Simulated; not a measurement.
Results of r²SCAN (plane waves, PAW) for zinc-blende HgS (metastable phase).

Run with plane-wave cutoff 560 eV, 10×10×10 k mesh, Fermi–Dirac smearing 0.01 eV, scalar-relativistic PAW data made under PBE.

Computed at the level's own relaxed cell.

### Question
Estimate the volume per atom, bulk modulus, equilibrium lattice constant a and pressure derivative B′ of the bulk modulus that the calculation returns.

### Answer

- volume per atom: 26.04 Å³/atom
- bulk modulus: 58.5 GPa
- equilibrium lattice constant a: 5.928 Å
- pressure derivative B′ of the bulk modulus: 4.8

The run finds no gap.

Measured, for comparison: equilibrium volume per atom 24.91 Å³/atom, lattice constant a 5.841 Å (295 K, no zero-point or thermal correction; as tabulated in Cardona et al. (2009), arXiv:0908.2634). Computed (rounded) less measured: equilibrium volume per atom +4.5 %, lattice constant a +1.5 %.

Spin–orbit coupling is not included; it can open a gap where bands touch, and shift volumes and moduli.

The computed numbers hold no vibrational or temperature effects.
